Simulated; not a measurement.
# CH4Si (singlet): B3LYP, r2SCAN0, wB97M-V over a scan of the scale of all distances, cc-pVDZ, part 2 of 3

Gaussian basis; cc-pVDZ, all electrons in the functionals. Earlier steps stand in the parts before.

## 14. r2SCAN0, 1.514

File in.yaml:

```yaml
crystal:
  periodic: [false, false, false]
  atoms:
    - {symbol: Si, position_ang: [0.000000, 0.000000, 0.802252]}
    - {symbol: C, position_ang: [0.000000, 0.000000, -1.769701]}
    - {symbol: H, position_ang: [0.000000, 1.884106, 2.010029]}
    - {symbol: H, position_ang: [0.000000, -1.884106, 2.010029]}
    - {symbol: H, position_ang: [0.000000, 1.389050, -2.643155]}
    - {symbol: H, position_ang: [0.000000, -1.389050, -2.643155]}
basis:
  gaussian: {orbitals: cc-pVDZ}
magnetization: {spin_polarized: true, initial_magnetization: 0}
hamiltonian: {xc: {name: r2SCAN0}}
```

Run with:

```bash
> dft run in.yaml --threads 1 --pin off --events-out ev --progress --plain --max-ram 2393MiB
```

Standard output (excerpt; [...] marks lines left out):

```text
Functional definition: r2SCAN0
  name "r2SCAN0"
  cite "Bursch, Neugebauer, Ehlert & Grimme, J. Chem. Phys. 156, 134105 (2022) doi:10.1063/5.0086040"
  cite "Furness, Kaplan, Ning, Perdew & Sun, J. Phys. Chem. Lett. 11, 8208 (2020) doi:10.1021/acs.jpclett.0c02405"
  cite "Furness, Kaplan, Ning, Perdew & Sun, J. Phys. Chem. Lett. 11, 9248 (2020) doi:10.1021/acs.jpclett.0c03077"
  parent r2scan
[...]
496 factors; integrals over basis functions are off by at most 1.3e-3 eV
[...]
mean field -8964.74478931 eV, -329.4482944848 hartree, gradient 2.5e-6 eV, S^2 1.251287; 11 other end points of the search recorded, 0 dependent functions left out
reference -8964.74479936 eV, -329.4482948540 hartree; 12, 12 occupied and 40, 40 virtual orbitals, 496 factors
Total energy: -8964.74479936 eV, -329.4482948540 hartree
```

Run time: 25 s. Hardware: 1 thread of Arm Neoverse V1, shared host.

From the report: ⟨S²⟩ of the determinant 1.251 (pure singlet: 0.00). The determinant is far from a pure spin state, so its energy mixes those of several spin states (harmless only where they are near-degenerate, as at dissociation).

From 1.122: +10.061 eV.

## 15. r2SCAN0, 1.744

File in.yaml:

```yaml
crystal:
  periodic: [false, false, false]
  atoms:
    - {symbol: Si, position_ang: [0.000000, 0.000000, 0.924127]}
    - {symbol: C, position_ang: [0.000000, 0.000000, -2.038546]}
    - {symbol: H, position_ang: [0.000000, 2.170331, 2.315383]}
    - {symbol: H, position_ang: [0.000000, -2.170331, 2.315383]}
    - {symbol: H, position_ang: [0.000000, 1.600068, -3.044691]}
    - {symbol: H, position_ang: [0.000000, -1.600068, -3.044691]}
basis:
  gaussian: {orbitals: cc-pVDZ}
magnetization: {spin_polarized: true, initial_magnetization: 0}
hamiltonian: {xc: {name: r2SCAN0}}
```

Launched as before.

Standard output (excerpt; [...] marks lines left out):

```text
Functional definition: r2SCAN0
  name "r2SCAN0"
  cite "Bursch, Neugebauer, Ehlert & Grimme, J. Chem. Phys. 156, 134105 (2022) doi:10.1063/5.0086040"
  cite "Furness, Kaplan, Ning, Perdew & Sun, J. Phys. Chem. Lett. 11, 8208 (2020) doi:10.1021/acs.jpclett.0c02405"
  cite "Furness, Kaplan, Ning, Perdew & Sun, J. Phys. Chem. Lett. 11, 9248 (2020) doi:10.1021/acs.jpclett.0c03077"
  parent r2scan
[...]
494 factors; integrals over basis functions are off by at most 1.0e-3 eV
[...]
mean field -8961.19307298 eV, -329.3177713172 hartree, gradient 1.4e-6 eV, S^2 2.139962; 21 other end points of the search recorded, 0 dependent functions left out
reference -8961.19308483 eV, -329.3177717525 hartree; 12, 12 occupied and 40, 40 virtual orbitals, 494 factors
Total energy: -8961.19308483 eV, -329.3177717525 hartree
```

Run time: 64 s. Hardware: 1 thread of Arm Neoverse V1, shared host.

From the report: ⟨S²⟩ of the determinant 2.140 (pure singlet: 0.00). The determinant is far from a pure spin state, so its energy mixes those of several spin states (harmless only where they are near-degenerate, as at dissociation).

From 1.122: +13.613 eV.

## 16. r2SCAN0, 2.032

File in.yaml:

```yaml
crystal:
  periodic: [false, false, false]
  atoms:
    - {symbol: Si, position_ang: [0.000000, 0.000000, 1.076735]}
    - {symbol: C, position_ang: [0.000000, 0.000000, -2.375186]}
    - {symbol: H, position_ang: [0.000000, 2.528735, 2.697740]}
    - {symbol: H, position_ang: [0.000000, -2.528735, 2.697740]}
    - {symbol: H, position_ang: [0.000000, 1.864299, -3.547484]}
    - {symbol: H, position_ang: [0.000000, -1.864299, -3.547484]}
basis:
  gaussian: {orbitals: cc-pVDZ}
magnetization: {spin_polarized: true, initial_magnetization: 0}
hamiltonian: {xc: {name: r2SCAN0}}
```

The command is unchanged.

Standard output (excerpt; [...] marks lines left out):

```text
Functional definition: r2SCAN0
  name "r2SCAN0"
  cite "Bursch, Neugebauer, Ehlert & Grimme, J. Chem. Phys. 156, 134105 (2022) doi:10.1063/5.0086040"
  cite "Furness, Kaplan, Ning, Perdew & Sun, J. Phys. Chem. Lett. 11, 8208 (2020) doi:10.1021/acs.jpclett.0c02405"
  cite "Furness, Kaplan, Ning, Perdew & Sun, J. Phys. Chem. Lett. 11, 9248 (2020) doi:10.1021/acs.jpclett.0c03077"
  parent r2scan
[...]
490 factors; integrals over basis functions are off by at most 1.1e-3 eV
[...]
mean field -8958.86701844 eV, -329.2322903893 hartree, gradient 2.7e-6 eV, S^2 3.110846; 15 other end points of the search recorded, 0 dependent functions left out
reference -8958.86703190 eV, -329.2322908842 hartree; 12, 12 occupied and 40, 40 virtual orbitals, 490 factors
Total energy: -8958.86703190 eV, -329.2322908842 hartree
```

Wall time 57 s (1 thread of Arm Neoverse V1, shared host).

From the report: ⟨S²⟩ of the determinant 3.111 (pure singlet: 0.00). The determinant is far from a pure spin state, so its energy mixes those of several spin states (harmless only where they are near-degenerate, as at dissociation).

From 1.122: +15.939 eV.

## 17. r2SCAN0, 2.407

File in.yaml:

```yaml
crystal:
  periodic: [false, false, false]
  atoms:
    - {symbol: Si, position_ang: [0.000000, 0.000000, 1.275443]}
    - {symbol: C, position_ang: [0.000000, 0.000000, -2.813520]}
    - {symbol: H, position_ang: [0.000000, 2.995406, 3.195601]}
    - {symbol: H, position_ang: [0.000000, -2.995406, 3.195601]}
    - {symbol: H, position_ang: [0.000000, 2.208350, -4.202162]}
    - {symbol: H, position_ang: [0.000000, -2.208350, -4.202162]}
basis:
  gaussian: {orbitals: cc-pVDZ}
magnetization: {spin_polarized: true, initial_magnetization: 0}
hamiltonian: {xc: {name: r2SCAN0}}
```

The command is unchanged.

Standard output (excerpt; [...] marks lines left out):

```text
Functional definition: r2SCAN0
  name "r2SCAN0"
  cite "Bursch, Neugebauer, Ehlert & Grimme, J. Chem. Phys. 156, 134105 (2022) doi:10.1063/5.0086040"
  cite "Furness, Kaplan, Ning, Perdew & Sun, J. Phys. Chem. Lett. 11, 8208 (2020) doi:10.1021/acs.jpclett.0c02405"
  cite "Furness, Kaplan, Ning, Perdew & Sun, J. Phys. Chem. Lett. 11, 9248 (2020) doi:10.1021/acs.jpclett.0c03077"
  parent r2scan
[...]
497 factors; integrals over basis functions are off by at most 4.2e-4 eV
[...]
mean field -8957.66071045 eV, -329.1879593886 hartree, gradient 4.4e-6 eV, S^2 3.593275; 16 other end points of the search recorded, 0 dependent functions left out
reference -8957.66072672 eV, -329.1879599866 hartree; 12, 12 occupied and 40, 40 virtual orbitals, 497 factors
Total energy: -8957.66072672 eV, -329.1879599866 hartree
```

It took 69 s on 1 thread of Arm Neoverse V1, shared host.

From the report: ⟨S²⟩ of the determinant 3.593 (pure singlet: 0.00). The determinant is far from a pure spin state, so its energy mixes those of several spin states (harmless only where they are near-degenerate, as at dissociation).

From 1.122: +17.146 eV.

## 18. wB97M-V, 0.892

File in.yaml:

```yaml
crystal:
  periodic: [false, false, false]
  atoms:
    - {symbol: Si, position_ang: [0.000000, 0.000000, 0.472661]}
    - {symbol: C, position_ang: [0.000000, 0.000000, -1.042651]}
    - {symbol: H, position_ang: [0.000000, 1.110055, 1.184244]}
    - {symbol: H, position_ang: [0.000000, -1.110055, 1.184244]}
    - {symbol: H, position_ang: [0.000000, 0.818383, -1.557262]}
    - {symbol: H, position_ang: [0.000000, -0.818383, -1.557262]}
basis:
  gaussian: {orbitals: cc-pVDZ}
hamiltonian: {xc: {name: wB97M-V}}
output: {orbitals: {seedname: orbitals}}
```

The command is unchanged.

Standard output (excerpt; [...] marks lines left out):

```text
Functional definition: wB97M-V
  name "wB97M-V"
  cite "Mardirossian & Head-Gordon, J. Chem. Phys. 144, 214110 (2016) doi:10.1063/1.4952647"
  cite "Becke, J. Chem. Phys. 107, 8554 (1997) doi:10.1063/1.475007"
  cite "Vydrov & Van Voorhis, J. Chem. Phys. 133, 244103 (2010) doi:10.1063/1.3521275"
  # Of w^i u^j: cxij and so on, Table III.
[...]
  gx(w, u) = 1 - cx + cx01*u + cx10*w
[...]
486 factors; integrals over basis functions are off by at most 7.7e-4 eV
182 factors; integrals over basis functions are off by at most 5.3e-6 eV
[...]
mean field -8974.20836303 eV, -329.7960744045 hartree, gradient 8.5e-5 eV, S^2 0.000000; 0 other end points of the search recorded, 0 dependent functions left out
reference -8974.20839749 eV, -329.7960756710 hartree; 12, 12 occupied and 40, 40 virtual orbitals, 486 factors
Total energy: -8974.20839749 eV, -329.7960756710 hartree
```

It took 3.3 s on 1 thread of Arm Neoverse V1, shared host.

## 19. wB97M-V, 1.000

File in.yaml:

```yaml
crystal:
  periodic: [false, false, false]
  atoms:
    - {symbol: Si, position_ang: [0.000000, 0.000000, 0.529889]}
    - {symbol: C, position_ang: [0.000000, 0.000000, -1.168891]}
    - {symbol: H, position_ang: [0.000000, 1.244456, 1.327628]}
    - {symbol: H, position_ang: [0.000000, -1.244456, 1.327628]}
    - {symbol: H, position_ang: [0.000000, 0.917470, -1.745809]}
    - {symbol: H, position_ang: [0.000000, -0.917470, -1.745809]}
basis:
  gaussian: {orbitals: cc-pVDZ}
magnetization: {spin_polarized: true, initial_magnetization: 0}
hamiltonian: {xc: {name: wB97M-V}}
output: {orbitals: {seedname: orbitals}}
```

Launched as before.

Standard output (excerpt; [...] marks lines left out):

```text
Functional definition: wB97M-V
  name "wB97M-V"
  cite "Mardirossian & Head-Gordon, J. Chem. Phys. 144, 214110 (2016) doi:10.1063/1.4952647"
  cite "Becke, J. Chem. Phys. 107, 8554 (1997) doi:10.1063/1.475007"
  cite "Vydrov & Van Voorhis, J. Chem. Phys. 133, 244103 (2010) doi:10.1063/1.3521275"
  # Of w^i u^j: cxij and so on, Table III.
[...]
  gx(w, u) = 1 - cx + cx01*u + cx10*w
[...]
488 factors; integrals over basis functions are off by at most 1.2e-3 eV
182 factors; integrals over basis functions are off by at most 7.4e-6 eV
[...]
mean field -8976.45524453 eV, -329.8786457766 hartree, gradient 2.8e-5 eV, S^2 0.000000; 0 other end points of the search recorded, 0 dependent functions left out
reference -8976.45527995 eV, -329.8786470782 hartree; 12, 12 occupied and 40, 40 virtual orbitals, 488 factors
Total energy: -8976.45527995 eV, -329.8786470782 hartree
```

Wall time 6.5 s (1 thread of Arm Neoverse V1, shared host).

From the report: ⟨S²⟩ of the determinant 0.000 (pure singlet: 0.00).

## 20. wB97M-V, 1.122

File in.yaml:

```yaml
crystal:
  periodic: [false, false, false]
  atoms:
    - {symbol: Si, position_ang: [0.000000, 0.000000, 0.594536]}
    - {symbol: C, position_ang: [0.000000, 0.000000, -1.311496]}
    - {symbol: H, position_ang: [0.000000, 1.396280, 1.489599]}
    - {symbol: H, position_ang: [0.000000, -1.396280, 1.489599]}
    - {symbol: H, position_ang: [0.000000, 1.029401, -1.958798]}
    - {symbol: H, position_ang: [0.000000, -1.029401, -1.958798]}
basis:
  gaussian: {orbitals: cc-pVDZ}
magnetization: {spin_polarized: true, initial_magnetization: 0}
hamiltonian: {xc: {name: wB97M-V}}
output: {orbitals: {seedname: orbitals}}
```

Same command.

Standard output (excerpt; [...] marks lines left out):

```text
Functional definition: wB97M-V
  name "wB97M-V"
  cite "Mardirossian & Head-Gordon, J. Chem. Phys. 144, 214110 (2016) doi:10.1063/1.4952647"
  cite "Becke, J. Chem. Phys. 107, 8554 (1997) doi:10.1063/1.475007"
  cite "Vydrov & Van Voorhis, J. Chem. Phys. 133, 244103 (2010) doi:10.1063/1.3521275"
  # Of w^i u^j: cxij and so on, Table III.
[...]
  gx(w, u) = 1 - cx + cx01*u + cx10*w
[...]
492 factors; integrals over basis functions are off by at most 1.2e-3 eV
182 factors; integrals over basis functions are off by at most 1.1e-5 eV
[...]
mean field -8975.00531489 eV, -329.8253618451 hartree, gradient 1.9e-6 eV, S^2 0.000000; 1 other end points of the search recorded, 0 dependent functions left out
reference -8975.00535144 eV, -329.8253631882 hartree; 12, 12 occupied and 40, 40 virtual orbitals, 492 factors
Total energy: -8975.00535144 eV, -329.8253631882 hartree
```

Run time: 8.5 s. Hardware: 1 thread of Arm Neoverse V1, shared host.

From the report: ⟨S²⟩ of the determinant 0.000 (pure singlet: 0.00).

## 21. wB97M-V, 1.317

File in.yaml:

```yaml
crystal:
  periodic: [false, false, false]
  atoms:
    - {symbol: Si, position_ang: [0.000000, 0.000000, 0.697864]}
    - {symbol: C, position_ang: [0.000000, 0.000000, -1.539429]}
    - {symbol: H, position_ang: [0.000000, 1.638949, 1.748486]}
    - {symbol: H, position_ang: [0.000000, -1.638949, 1.748486]}
    - {symbol: H, position_ang: [0.000000, 1.208308, -2.299230]}
    - {symbol: H, position_ang: [0.000000, -1.208308, -2.299230]}
basis:
  gaussian: {orbitals: cc-pVDZ}
magnetization: {spin_polarized: true, initial_magnetization: 0}
hamiltonian: {xc: {name: wB97M-V}}
output: {forces: true, orbitals: {seedname: orbitals}}
```

Launched as before.

Standard output:

```text
Functional definition: wB97M-V
  name "wB97M-V"
  cite "Mardirossian & Head-Gordon, J. Chem. Phys. 144, 214110 (2016) doi:10.1063/1.4952647"
  cite "Becke, J. Chem. Phys. 107, 8554 (1997) doi:10.1063/1.475007"
  cite "Vydrov & Van Voorhis, J. Chem. Phys. 133, 244103 (2010) doi:10.1063/1.3521275"
  # Of w^i u^j: cxij and so on, Table III.
  parameter omega = 0.3/bohr
  parameter cx = 0.15
  parameter cx01 = 1.007
  parameter cx10 = 0.259
  parameter css00 = 0.443
  parameter css04 = -1.437
  parameter css10 = -4.535
  parameter css20 = -3.390
  parameter css43 = 4.278
  parameter cos00 = 1.000
  parameter cos10 = 1.358
  parameter cos20 = 2.924
  parameter cos21 = -8.812
  parameter cos60 = -1.390
  parameter cos61 = 9.142
  parameter b = 6.0
  parameter c = 0.01
  gx(w, u) = 1 - cx + cx01*u + cx10*w
  gss(w, u) = css00 + css04*u^4 + css10*w + css20*w^2 + css43*w^4*u^3
  gos(w, u) = cos00 + cos10*w + (cos20 + cos21*u)*w^2 + (cos60 + cos61*u)*w^6
  exchange = spin_sum(e_x_unif_sr(omega)*gx(b97_w, b97_u_x)) + cx*exact_x_sr(omega) + exact_x_lr(omega)
  correlation = spin_sum(e_c_pw_mod_same_spin*gss(b97_w, b97_u_same))
      + integral(e_c_pw_mod_opposite_spin*gos(b97_w_opposite, b97_u_opposite)) + vv10(b, c)
494 factors; integrals over basis functions are off by at most 1.1e-3 eV
182 factors; integrals over basis functions are off by at most 1.2e-5 eV
mean field evaluation 1: about -8966.1125 eV, gradient 2.2e1 eV
mean field evaluation 2: about -8959.2852 eV, gradient 3.7e1 eV
mean field evaluation 4: about -8969.4441 eV, gradient 7.0e-1 eV
mean field evaluation 8: about -8969.4810 eV, gradient 1.8e-1 eV
mean field evaluation 16: about -8969.4819 eV, gradient 5.0e-5 eV
mean field evaluation 32: about -8968.4993 eV, gradient 9.5e0 eV
mean field -8969.62532035 eV, -329.6276506926 hartree, gradient 3.3e-5 eV, S^2 0.540331; 3 other end points of the search recorded, 0 dependent functions left out
the calculation of the forces begins
reference -8969.62535943 eV, -329.6276521287 hartree; 12, 12 occupied and 40, 40 virtual orbitals, 494 factors
Total energy: -8969.62535943 eV, -329.6276521287 hartree
Atom 0 at     0.000000     0.000000     0.697864 Å, force    -0.000000    -0.000000    -1.306388 eV/Å
Atom 1 at     0.000000     0.000000    -1.539429 Å, force     0.000000     0.000000    -0.355944 eV/Å
Atom 2 at     0.000000     1.638949     1.748486 Å, force    -0.000000    -2.813735    -1.902100 eV/Å
Atom 3 at     0.000000    -1.638949     1.748486 Å, force     0.000000     2.813735    -1.902100 eV/Å
Atom 4 at     0.000000     1.208308    -2.299230 Å, force     0.000000    -4.078339     2.733266 eV/Å
Atom 5 at     0.000000    -1.208308    -2.299230 Å, force    -0.000000     4.078339     2.733266 eV/Å
Dipole moment:    -0.000000    -0.000000     0.007771 e Å
```

Wall time 20 s (1 thread of Arm Neoverse V1, shared host).

From the report: ⟨S²⟩ of the determinant 0.540 (pure singlet: 0.00). The determinant is far from a pure spin state, so its energy mixes those of several spin states (harmless only where they are near-degenerate, as at dissociation).

From 1.122: +5.380 eV.

## 22. wB97M-V, 1.514

File in.yaml:

```yaml
crystal:
  periodic: [false, false, false]
  atoms:
    - {symbol: Si, position_ang: [0.000000, 0.000000, 0.802252]}
    - {symbol: C, position_ang: [0.000000, 0.000000, -1.769701]}
    - {symbol: H, position_ang: [0.000000, 1.884106, 2.010029]}
    - {symbol: H, position_ang: [0.000000, -1.884106, 2.010029]}
    - {symbol: H, position_ang: [0.000000, 1.389050, -2.643155]}
    - {symbol: H, position_ang: [0.000000, -1.389050, -2.643155]}
basis:
  gaussian: {orbitals: cc-pVDZ}
magnetization: {spin_polarized: true, initial_magnetization: 0}
hamiltonian: {xc: {name: wB97M-V}}
output: {forces: true, orbitals: {seedname: orbitals}}
```

Launched as before.

Standard output:

```text
Functional definition: wB97M-V
  name "wB97M-V"
  cite "Mardirossian & Head-Gordon, J. Chem. Phys. 144, 214110 (2016) doi:10.1063/1.4952647"
  cite "Becke, J. Chem. Phys. 107, 8554 (1997) doi:10.1063/1.475007"
  cite "Vydrov & Van Voorhis, J. Chem. Phys. 133, 244103 (2010) doi:10.1063/1.3521275"
  # Of w^i u^j: cxij and so on, Table III.
  parameter omega = 0.3/bohr
  parameter cx = 0.15
  parameter cx01 = 1.007
  parameter cx10 = 0.259
  parameter css00 = 0.443
  parameter css04 = -1.437
  parameter css10 = -4.535
  parameter css20 = -3.390
  parameter css43 = 4.278
  parameter cos00 = 1.000
  parameter cos10 = 1.358
  parameter cos20 = 2.924
  parameter cos21 = -8.812
  parameter cos60 = -1.390
  parameter cos61 = 9.142
  parameter b = 6.0
  parameter c = 0.01
  gx(w, u) = 1 - cx + cx01*u + cx10*w
  gss(w, u) = css00 + css04*u^4 + css10*w + css20*w^2 + css43*w^4*u^3
  gos(w, u) = cos00 + cos10*w + (cos20 + cos21*u)*w^2 + (cos60 + cos61*u)*w^6
  exchange = spin_sum(e_x_unif_sr(omega)*gx(b97_w, b97_u_x)) + cx*exact_x_sr(omega) + exact_x_lr(omega)
  correlation = spin_sum(e_c_pw_mod_same_spin*gss(b97_w, b97_u_same))
      + integral(e_c_pw_mod_opposite_spin*gos(b97_w_opposite, b97_u_opposite)) + vv10(b, c)
496 factors; integrals over basis functions are off by at most 1.3e-3 eV
182 factors; integrals over basis functions are off by at most 2.1e-5 eV
mean field evaluation 1: about -8959.3964 eV, gradient 2.3e1 eV
mean field evaluation 2: about -8944.8763 eV, gradient 4.4e1 eV
mean field evaluation 4: about -8963.4715 eV, gradient 4.2e-1 eV
mean field evaluation 8: about -8963.4973 eV, gradient 3.3e-1 eV
mean field evaluation 16: about -8963.5009 eV, gradient 3.4e-3 eV
mean field evaluation 32: about -8963.7703 eV, gradient 7.4e-3 eV
mean field evaluation 64: about -8964.1868 eV, gradient 4.8e-2 eV
mean field evaluation 96: about -8964.2044 eV, gradient 6.5e-1 eV
mean field evaluation 128: about -8964.1881 eV, gradient 1.7e-3 eV
mean field evaluation 160: about -8964.7833 eV, gradient 1.3e-1 eV
mean field -8964.78374001 eV, -329.4497258968 hartree, gradient 1.3e-5 eV, S^2 1.138905; 9 other end points of the search recorded, 0 dependent functions left out
the calculation of the forces begins
reference -8964.78378258 eV, -329.4497274612 hartree; 12, 12 occupied and 40, 40 virtual orbitals, 496 factors
Total energy: -8964.78378258 eV, -329.4497274612 hartree
Atom 0 at     0.000000     0.000000     0.802252 Å, force    -0.000000     0.000000    -0.624727 eV/Å
Atom 1 at     0.000000     0.000000    -1.769701 Å, force    -0.000000     0.000000    -1.516166 eV/Å
Atom 2 at     0.000000     1.884106     2.010029 Å, force     0.000000    -1.511358    -1.058421 eV/Å
Atom 3 at     0.000000    -1.884106     2.010029 Å, force     0.000000     1.511358    -1.058421 eV/Å
Atom 4 at     0.000000     1.389050    -2.643155 Å, force    -0.000000    -3.774373     2.128868 eV/Å
Atom 5 at     0.000000    -1.389050    -2.643155 Å, force     0.000000     3.774373     2.128868 eV/Å
Dipole moment:     0.000000     0.000000     0.117526 e Å
```

It took 60 s on 1 thread of Arm Neoverse V1, shared host.

From the report: ⟨S²⟩ of the determinant 1.139 (pure singlet: 0.00). The determinant is far from a pure spin state, so its energy mixes those of several spin states (harmless only where they are near-degenerate, as at dissociation).

From 1.122: +10.222 eV.

(Part 2 of 3 ends here.)
